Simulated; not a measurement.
**AlSiH (singlet): correlated methods under varied settings at distance Si1–Al2 = 2.145 Å**

What do other methods and options give for AlSiH (singlet) at this geometry, and how long do they take?

Computed with an electronic-structure code, Gaussian basis. Level: the settings change from run to run.

24 further runs of the same task are left out: 3 for a known fault of the program, 1 for a mislabelled method, 16 that didn't finish, 4 set aside as unsound or not needed.

## Step 1: What is computed

The geometry derives from a PBE0/def2-TZVP stationary point (not a proven minimum). One bond is set to the value named and the two fragments are kept rigid.

3 atoms, charge 0, spin multiplicity 1.

Atoms are counted from 1 here; the program's logs count them from 0.

Bond lengths: Si1–Al2 2.145 Å, Al2–H3 1.595 Å. Angles: Si1–Al2–H3 180.0°.

## Step 2: CCSDT on UHF/6-31G

File in.yaml:

```yaml
crystal:
  periodic: [false, false, false]
  atoms:
    - {symbol: Si, position_ang: [0.000000, 0.000000, 1.961602]}
    - {symbol: Al, position_ang: [0.000000, 0.000000, -0.183398]}
    - {symbol: H, position_ang: [0.000000, 0.000000, -1.778204]}
basis:
  gaussian: {orbitals: 6-31G}
magnetization: {spin_polarized: true, initial_magnetization: 0}
correlation: {method: ccsdt, electrons: outside_noble_gas}
```

Command:

```sh
$ dft run in.yaml --threads 1 --pin off --events-out ev --progress --plain --max-ram 2393MiB
```

What it wrote, cut to the lines that bear on the results:

```text
Functional definition: HF
  name "HF"
  cite "Fock, Z. Phys. 61, 126 (1930) doi:10.1007/BF01340294"
  parent pbe
[...]
542 factors; integrals over basis functions are off by at most 6.4e-8 eV
[...]
mean field -14456.18784744 eV, -531.2551046372 hartree, gradient 1.2e-6 eV, S^2 1.000003; 21 other end points of the search recorded, 0 dependent functions left out
determinant -14456.18784744 eV, -531.2551046372 hartree, with singles and doubles -14458.52519971 eV, -531.3410007489 hartree
determinant -14455.47862505 eV, -531.2290411951 hartree, with singles and doubles -14458.06073821 eV, -531.3239321038 hartree
determinant -14455.47745099 eV, -531.2289980494 hartree, with singles and doubles -14458.06024283 eV, -531.3239138987 hartree
determinant -14454.91097830 eV, -531.2081805618 hartree, with singles and doubles -14457.50294910 eV, -531.3034337321 hartree
determinant -14452.97627029 eV, -531.1370813540 hartree, with singles and doubles -14454.85533137 eV, -531.2061355752 hartree
determinant -14456.18784744 eV, -531.2551046372 hartree, with singles and doubles -14458.56391410 eV, -531.3424234767 hartree
determinant -14455.47862505 eV, -531.2290411951 hartree, with singles and doubles -14458.06242603 eV, -531.3239941301 hartree
determinant -14455.47745099 eV, -531.2289980494 hartree, with singles and doubles -14458.06249551 eV, -531.3239966833 hartree
10 core orbitals not correlated: weight in the atoms' cores, before any rotation towards them, 1.000 or more for the frozen orbitals, at most 0.000 for the correlated occupied ones
reference -14456.18784744 eV, -531.2551046372 hartree; 4, 4 occupied and 14, 14 virtual orbitals, 542 factors
second order -1.68555407 eV of doubles, -0.00000000 eV of singles
cycle   1  -2.06739505 eV  change   -3.8e-1 eV  update   8.3e-2
[...]
cycle  22  -2.66814622 eV  change    2.4e-8 eV  update   4.5e-7
WARN: the results are in doubt because among natural orbitals full CI differs from the method by +0.592 eV
Total energy: -14458.85599365 eV, -531.3531572022 hartree
In doubt: among natural orbitals full CI differs from the method by +0.592 eV
```

Wall time 6 s (1 thread of Arm Neoverse V1, shared host).

From the report: ⟨S²⟩ of the determinant 1.000 (pure singlet: 0.00); correlation -2.6681 eV; T1 0.018; largest double amplitude 0.86. The determinant is far from a pure spin state, so its energy mixes those of several spin states (harmless only where they are near-degenerate, as at dissociation). Mind the lines of doubt at the end of the log.

## Step 3: NEVPT4(SD)(2,2)/6-31G

in.yaml, as its differences from that of step 2:

```diff
@@ -8,3 +8,3 @@
   gaussian: {orbitals: 6-31G}
-magnetization: {spin_polarized: true, initial_magnetization: 0}
-correlation: {method: ccsdt, electrons: outside_noble_gas}
+correlation: {method: fic_nevpt4_sd, electrons: valence, active_space: {window: {electrons: 2, orbitals: 2}}}
+accuracy: high
```

Same command.

What it wrote, cut to the lines that bear on the results:

```text
Functional definition: HF
  name "HF"
  cite "Fock, Z. Phys. 61, 126 (1930) doi:10.1007/BF01340294"
  parent pbe
[...]
569 factors; integrals over basis functions are off by at most 2.7e-9 eV
[...]
mean field -14455.47745101 eV, -531.2289980501 hartree, gradient 1.8e-8 eV, S^2 0.000000; 6 other end points of the search recorded, 0 dependent functions left out; unrestricted orbitals would lower it
reference -14455.47745101 eV, -531.2289980501 hartree; 14, 14 occupied and 14, 14 virtual orbitals, 569 factors
state -14455.91042389 eV, -531.2449095100 hartree
state -14455.91042389 eV, -531.2449095100 hartree; corrected -14458.01441766 eV, -531.3222298548 hartree
state -14455.82961905 eV, -531.2419399868 hartree
state -14455.82961905 eV, -531.2419399868 hartree; corrected -14458.07750508 eV, -531.3245482749 hartree
state -14455.82961905 eV, -531.2419399868 hartree; corrected -14458.07750508 eV, -531.3245482749 hartree
state -14455.84153905 eV, -531.2423780386 hartree
state -14455.84153905 eV, -531.2423780386 hartree; corrected -14457.99131044 eV, -531.3213806802 hartree
state -14455.82961905 eV, -531.2419399868 hartree; corrected -14458.07750508 eV, -531.3245482749 hartree
the orbitals are reached from a further start. From the first start the search ends at -14455.91041975 eV, -531.2449093580 hartree
WARN: the results are in doubt because another end's mean lies 0.081 eV lower, and its corrected mean 0.063 eV higher
Total energy: -14458.07750508 eV, -531.3245482749 hartree
In doubt: another end's mean lies 0.081 eV lower, and its corrected mean 0.063 eV higher
```

Wall time 1.7 s (1 thread of Arm Neoverse V1, shared host).

From the report: 2 determinants; active occupations 1.00, 1.00. The program marks this result as in doubt; its last lines say why.

## Step 4: NEVPT2(4,9)/cc-pVDZ

File in.yaml:

```yaml
crystal:
  periodic: [false, false, false]
  atoms:
    - {symbol: Si, position_ang: [0.000000, 0.000000, 1.961602]}
    - {symbol: Al, position_ang: [0.000000, 0.000000, -0.183398]}
    - {symbol: H, position_ang: [0.000000, 0.000000, -1.778204]}
basis:
  gaussian: {orbitals: cc-pVDZ, point_charges: [{charge: -0.50, position_ang: [4.709, -0.386, -0.047]}]}
correlation: {method: sc_nevpt2, electrons: outside_noble_gas, active_space: {window: {electrons: 4, orbitals: 9}, states: [{multiplicity: 1, weights: [1, 1, 1]}]}}
```

Same command.

What it wrote, cut to the lines that bear on the results:

```text
Functional definition: HF
  name "HF"
  cite "Fock, Z. Phys. 61, 126 (1930) doi:10.1007/BF01340294"
  parent pbe
[...]
749 factors; integrals over basis functions are off by at most 1.8e-7 eV
[...]
mean field -14457.43325150 eV, -531.3008723925 hartree, gradient 9.3e-6 eV, S^2 0.000000; 5 other end points of the search recorded, 0 dependent functions left out; unrestricted orbitals would lower it
reference -14457.43325150 eV, -531.3008723925 hartree; 14, 14 occupied and 27, 27 virtual orbitals, 749 factors
state -14459.18517270 eV, -531.3652543090 hartree
state -14459.17234822 eV, -531.3647830181 hartree
state -14458.64199491 eV, -531.3452928935 hartree
state -14459.18517270 eV, -531.3652543090 hartree; corrected -14461.30655030 eV, -531.4432134978 hartree
state -14459.17234822 eV, -531.3647830181 hartree; corrected -14461.29340402 eV, -531.4427303809 hartree
state -14458.64199491 eV, -531.3452928935 hartree; corrected -14460.77736751 eV, -531.4237663889 hartree
Total energy: -14461.12577394 eV, -531.4365700892 hartree
```

It took 7.5 s on 1 thread of Arm Neoverse V1, shared host.

From the report: 1,296 determinants; active occupations (of the averaged states) 1.90, 0.99, 0.99, 0.04, 0.04, 0.02, 0.01, 0.01, 0.00.

## Step 5: HF/def2-SVPD

File in.yaml:

```yaml
crystal:
  periodic: [false, false, false]
  atoms:
    - {symbol: Si, position_ang: [0.000000, 0.000000, 1.961602]}
    - {symbol: Al, position_ang: [0.000000, 0.000000, -0.183398]}
    - {symbol: H, position_ang: [0.000000, 0.000000, -1.778204]}
basis:
  gaussian: {orbitals: def2-SVPD}
magnetization: {spin_polarized: false}
hamiltonian: {xc: hf}
output: {orbitals: {seedname: orbitals}}
```

The command is unchanged.

What it wrote:

```text
Functional definition: HF
  name "HF"
  cite "Fock, Z. Phys. 61, 126 (1930) doi:10.1007/BF01340294"
  parent pbe
  exchange = exact_x
  correlation = 0
630 factors; their error is unknown
mean field evaluation 1: about -14451.4671 eV, gradient 7.9e0 eV
mean field evaluation 2: about -14451.9026 eV, gradient 2.6e0 eV
mean field evaluation 4: about -14451.9852 eV, gradient 3.8e-1 eV
mean field evaluation 8: about -14452.6018 eV, gradient 3.4e-1 eV
mean field evaluation 16: about -14452.5201 eV, gradient 2.6e0 eV
mean field -14452.60202650 eV, -531.1233281484 hartree, gradient 2.0e-5 eV, S^2 0.000000; 0 other end points of the search recorded, 0 dependent functions left out
reference -14452.60202650 eV, -531.1233281484 hartree; 14, 14 occupied and 42, 42 virtual orbitals, 630 factors
Total energy: -14452.60202650 eV, -531.1233281484 hartree
```

It took 0.24 s on 1 thread of Arm Neoverse V1, shared host.

## Step 6: BCCD on UHF/6-31G

File in.yaml:

```yaml
crystal:
  periodic: [false, false, false]
  atoms:
    - {symbol: Si, position_ang: [0.000000, 0.000000, 1.961602]}
    - {symbol: Al, position_ang: [0.000000, 0.000000, -0.183398]}
    - {symbol: H, position_ang: [0.000000, 0.000000, -1.778204]}
basis:
  gaussian: {orbitals: 6-31G, point_charges: [{charge: 0.50, position_ang: [2.840, -0.653, -0.858]}]}
magnetization: {spin_polarized: true, initial_magnetization: 0}
correlation: {method: bccd, electrons: outside_noble_gas, diis_vectors: 4}
scf: {lower_state_search: light}
output: {forces: true}
```

The command is unchanged.

What it wrote, cut to the lines that bear on the results:

```text
Functional definition: HF
  name "HF"
  cite "Fock, Z. Phys. 61, 126 (1930) doi:10.1007/BF01340294"
  parent pbe
[...]
310 factors; integrals over basis functions are off by at most 1.3e-4 eV
[...]
mean field -14456.08934696 eV, -531.2514848115 hartree, gradient 2.5e-6 eV, S^2 1.033286; 26 other end points of the search recorded, 0 dependent functions left out
determinant -14456.08934696 eV, -531.2514848115 hartree, with singles and doubles -14458.45649282 eV, -531.3384758173 hartree
determinant -14455.62754487 eV, -531.2345138978 hartree, with singles and doubles -14458.28056541 eV, -531.3320106042 hartree
determinant -14455.29366472 eV, -531.2222440284 hartree, with singles and doubles -14457.73713170 eV, -531.3120397839 hartree
determinant -14455.08135790 eV, -531.2144418968 hartree, with singles and doubles -14457.74600786 eV, -531.3123659768 hartree
determinant -14454.95343444 eV, -531.2097407964 hartree, with singles and doubles -14457.68398852 eV, -531.3100868078 hartree
[...]
reference -14456.08934696 eV, -531.2514848115 hartree; 4, 4 occupied and 14, 14 virtual orbitals, 310 factors
second order -1.64564329 eV of doubles, -0.00000000 eV of singles
cycle   1  -2.40543412 eV  change   -2.7e-3 eV  update   1.4e-2
[...]
cycle   5  -2.39732376 eV  change   -1.2e-9 eV  update   9.5e-9
WARN: in the space of 8 natural orbitals, full CI finds another state of this spin 0.165 eV below this run's state, or below the method's energy where it doesn't find this run's state
WARN: the results are in doubt because among natural orbitals full CI differs from the method by +0.341 eV
[...]
Total energy: -14458.48667072 eV, -531.3395848346 hartree
Atom 0 at     0.000000     0.000000     1.961602 Å, force    -0.031362     0.007211     4.548665 eV/Å
Atom 1 at     0.000000     0.000000    -0.183398 Å, force     0.061859    -0.014223    -4.067069 eV/Å
Atom 2 at     0.000000     0.000000    -1.778204 Å, force    -0.029017     0.006672    -0.474555 eV/Å
Dipole moment:    -0.264698     0.060862    -0.025847 e Å
In doubt: among natural orbitals full CI differs from the method by +0.341 eV
```

It took 4.8 s on 1 thread of Arm Neoverse V1, shared host.

From the report: ⟨S²⟩ of the determinant 1.033 (pure singlet: 0.00); correlation -2.3973 eV; largest double amplitude 0.29. The determinant is far from a pure spin state, so its energy mixes those of several spin states (harmless only where they are near-degenerate, as at dissociation). Mind the lines of doubt at the end of the log.

[end of part 1 of 2]
